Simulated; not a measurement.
**CH₃BO: inputs that go wrong**

Aim: try 3 inputs for CH₃BO as typed, read how each ends, and find what has to change.

The runs use an electronic-structure code, Gaussian basis; the settings change from run to run.

1 further run of the same task is left out (it didn't finish).

### Step 1. The molecule

An earlier PBE0-D4 in a triple-zeta def2 set relaxation fixed the geometry.

SMILES `BC=O`, 6 atoms, charge 0, spin multiplicity 1.

Atoms are counted from 1 here; the program's logs count them from 0.

Bond lengths: B1–C2 1.538 Å, B1–H4 1.192 Å, B1–H5 1.192 Å, C2–O3 1.221 Å, C2–H6 1.103 Å. Angles: C2–B1–H4 118.5°, C2–B1–H5 118.5°, H4–B1–H5 122.4°, B1–C2–O3 96.8°, B1–C2–H6 141.2°, O3–C2–H6 122.0°.

Geometry (Å):

```mol
CH3BO
  3D, bonds by distance, orders not assigned

  6  5  0  0  0  0  0  0  0  0999 V2000
   -0.4628    0.0458   -0.5965 B   0  0
    0.3955   -0.2751    0.6383 C   0  0
    1.0438    0.7599    0.6373 O   0  0
   -0.0274   -0.2156   -1.6750 H   0  0
   -1.4593    0.6826   -0.4464 H   0  0
    0.5522   -1.0618    1.3962 H   0  0
  1  2  8  0
  2  3  8  0
  1  4  8  0
  1  5  8  0
  2  6  8  0
M  END
```

### Step 2. Attempt 1

Input file in.yaml:

```yaml
crystal:
  periodic: [false, false, false]
  atoms:
    - {symbol: B, position_ang: [-0.460306, -0.054249, -0.628319]}
    - {symbol: C, position_ang: [0.380858, -0.245514, 0.638975]}
    - {symbol: O, position_ang: [0.975671, 0.781494, 0.483303]}
    - {symbol: H, position_ang: [0.095834, -0.304068, -1.768438]}
    - {symbol: H, position_ang: [-1.325905, 0.828835, -0.541707]}
    - {symbol: H, position_ang: [0.554747, -1.028962, 1.348465]}
basis:
  gaussian: {orbitals: def2-mTZVP, nuclear_model: gaussian}
hamiltonian: {xc: {name: PBE1PBE}}
accuracy: high
scf: {lower_state_search: light}
```

On the command line:

```console
$ dft run in.yaml --threads 2 --pin off --events-out ev --progress --plain --max-ram 4352MiB
```

Standard output:

```text
Error: YAML parse error: error: line 12 column 19: hamiltonian.xc: no functional is named "PBE1PBE"; the names, which are not case-sensitive, are SVWN5, SPW92, PBE, PBE0, PBEsol, revPBE, revPBE0, RPBE, rPW86-PBE, HSE06, wPBEh, LC-wPBE, HISS, HF, BLYP, B3LYP, B3LYP5, BHLYP, CAM-B3LYP, r2SCAN, r2SCANh, r2SCAN0, r2SCAN50, B97, wB97, wB97X, wB97X-V, B97M-V, wB97M-V, B2PLYP, B2GP-PLYP, PBE0-DH, PBE-QIDH
  --> <input>:12:19
   |
10 | basis:
11 |   gaussian: {orbitals: def2-mTZVP, nuclear_model: gaussian}
12 | hamiltonian: {xc: {name: PBE1PBE}}
   |                   ^ hamiltonian.xc: no functional is named "PBE1PBE"; the names, which are not case-sensitive, are SVWN5, SPW92, PBE, PBE0, PBEsol, revPBE, revPBE0, RPBE, rPW86-PBE, HSE06, wPBEh, LC-wPBE, HISS, HF, BLYP, B3LYP, B3LYP5, BHLYP, CAM-B3LYP, r2SCAN, r2SCANh, r2SCAN0, r2SCAN50, B97, wB97, wB97X, wB97X-V, B97M-V, wB97M-V, B2PLYP, B2GP-PLYP, PBE0-DH, PBE-QIDH
13 | accuracy: high
14 | scf: {lower_state_search: light}
   |
```

Wall time 0.05 s (2 threads of Arm Neoverse V1, shared host).

Diagnosis: Refused before any calculation. The method's name isn't one that the program takes here. Its coordinates are also moved off the relaxed structure. Cure: name a functional that the program knows.

### Step 3. Attempt 2

Input file in.yaml:

```yaml
crystal:
  periodic: [false, false, false]
  atoms:
    - {symbol: B, position_ang: [-0.485968, 0.048113, -0.626372]}
    - {symbol: C, position_ang: [0.415278, -0.288895, 0.670225]}
    - {symbol: O, position_ang: [1.096005, 0.797910, 0.669126]}
    - {symbol: H, position_ang: [-0.028806, -0.226333, -1.758783]}
    - {symbol: H, position_ang: [-1.532255, 0.716765, -0.468675]}
    - {symbol: H, position_ang: [0.579846, -1.114865, 1.465969]}
basis:
  gaussian: {orbitals: 6-31G}
total_charge: -2
hamiltonian: {xc: {name: SPW92}}
accuracy: high
scf: {lower_state_search: light}
```

Launched as before.

Standard output:

```text
Functional definition: SPW92
  name "SPW92"
  cite "Dirac, Proc. Camb. Phil. Soc. 26, 376 (1930) doi:10.1017/S0305004100016108"
  cite "Slater, Phys. Rev. 81, 385 (1951) doi:10.1103/PhysRev.81.385"
  cite "Perdew & Wang, Phys. Rev. B 45, 13244 (1992) doi:10.1103/PhysRevB.45.13244"
  exchange = slater_x
  correlation = pw_c
821 factors; integrals over basis functions are off by at most 3.1e-9 eV
mean field evaluation 1: about -3729.7877 eV, gradient 1.1e2 eV
mean field evaluation 2: about -3577.5908 eV, gradient 2.3e2 eV
mean field evaluation 4: about -3746.2508 eV, gradient 7.2e1 eV
mean field evaluation 8: about -3758.8996 eV, gradient 3.3e1 eV
mean field evaluation 16: about -3763.8319 eV, gradient 1.1e0 eV
mean field evaluation 32: about -3763.8405 eV, gradient 3.1e-7 eV
mean field -3763.84074488 eV, -138.3185961514 hartree, gradient 1.1e-8 eV, S^2 0.000000; 1 other end points of the search recorded, 0 dependent functions left out
reference -3763.84074673 eV, -138.3185962196 hartree; 12, 12 occupied and 21, 21 virtual orbitals, 821 factors
Total energy: -3763.84074673 eV, -138.3185962196 hartree
```

It took 1.1 s on 2 threads of Arm Neoverse V1, shared host.

What is wrong: The run converged, but a converged run isn't a right one. The charge is far from anything that the molecule holds. Its coordinates are also moved off the relaxed structure. It asks for charge -2; the species has 0. Its energy belongs to another ion. To mend it, type the charge that the molecule really has.

### Step 4. Attempt 3

Input file in.yaml:

```yaml
crystal:
  periodic: [false, false, false]
  atoms:
    - {symbol: B, position_ang: [-0.874616, 0.086591, -1.127307]}
    - {symbol: C, position_ang: [0.747393, -0.519937, 1.206231]}
    - {symbol: O, position_ang: [1.972524, 1.436031, 1.204253]}
    - {symbol: H, position_ang: [-0.051844, -0.407341, -3.165351]}
    - {symbol: H, position_ang: [-2.757660, 1.289991, -0.843493]}
    - {symbol: H, position_ang: [1.043571, -2.006467, 2.638362]}
basis:
  gaussian: {orbitals: def2-TZVP, point_charges: [{charge: -1.00, position_ang: [4.123, 0.916, 0.113]}]}
hamiltonian: {xc: {name: r2SCAN0}, dispersion: d3bj, pseudopotentials: {relativity: scalar}}
output: {forces: true}
```

Launched as before.

Standard output, cut to the lines that bear on the results:

```text
Warning: the engine holds no damping parameters fitted to this dispersion correction and functional, so the run takes those fitted to r2scan0 beside the three-body term, which d3bj leaves out (hamiltonian.dispersion, under Limitations)
Functional definition: r2SCAN0
  name "r2SCAN0"
  cite "Bursch, Neugebauer, Ehlert & Grimme, J. Chem. Phys. 156, 134105 (2022) doi:10.1063/5.0086040"
  cite "Furness, Kaplan, Ning, Perdew & Sun, J. Phys. Chem. Lett. 11, 8208 (2020) doi:10.1021/acs.jpclett.0c02405"
  cite "Furness, Kaplan, Ning, Perdew & Sun, J. Phys. Chem. Lett. 11, 9248 (2020) doi:10.1021/acs.jpclett.0c03077"
  parent r2scan
[...]
632 factors; their error is unknown
[...]
mean field -3783.94235139 eV, -139.0573165653 hartree, gradient 1.6e-5 eV, S^2 0.000000; 4 other end points of the search recorded, 0 dependent functions left out
[...]
reference -3783.94236256 eV, -139.0573169759 hartree; 11, 11 occupied and 100, 100 virtual orbitals, 632 factors
Total energy: -3783.97325360 eV, -139.0584522006 hartree
Relativity: scalar
Atom 0 at    -0.874616     0.086591    -1.127307 Å, force    -0.162909     0.134044    -1.007205 eV/Å
Atom 1 at     0.747393    -0.519937     1.206231 Å, force     1.153376     1.909832     1.350564 eV/Å
Atom 2 at     1.972524     1.436031     1.204253 Å, force    -1.527909    -3.419911    -0.114675 eV/Å
Atom 3 at    -0.051844    -0.407341    -3.165351 Å, force    -0.947657     0.575206     2.157404 eV/Å
Atom 4 at    -2.757660     1.289991    -0.843493 Å, force     1.996944    -1.246215    -0.257081 eV/Å
Atom 5 at     1.043571    -2.006467     2.638362 Å, force    -0.245902     1.950731    -2.236780 eV/Å
Dipole moment:     0.247066    -0.240572     0.096625 e Å
```

Run time: 3.9 s. Hardware: 2 threads of Arm Neoverse V1, shared host.

**Diagnosis.** It ended without an error, which proves nothing about the input. The coordinates are in bohr but typed as ångström. The shortest distance is 2.09 Å (C2–H6), against 1.10 Å in the relaxed molecule. Its energy is no property of the relaxed molecule. Cure: take the coordinates from the file in ångström, and remove the point charge.

### Step 5. Summary

```
attempt               level      ended                                                    cause    time
      1  PBE1PBE/def2-mTZVP    refused  the method's name isn't one that the program takes here  0.05 s
      2         SPW92/6-31G  converged  the charge is far from anything that the molecule holds   1.1 s
      3   r2SCAN0/def2-TZVP  converged        the coordinates are in bohr but typed as ångström   3.9 s
```

**Reading.** 1 refused, 2 converged. A refusal costs next to no computing time. The dangerous case is the input that converges on a wrong geometry, charge, spin, basis or grid: often only a look at the input shows it.
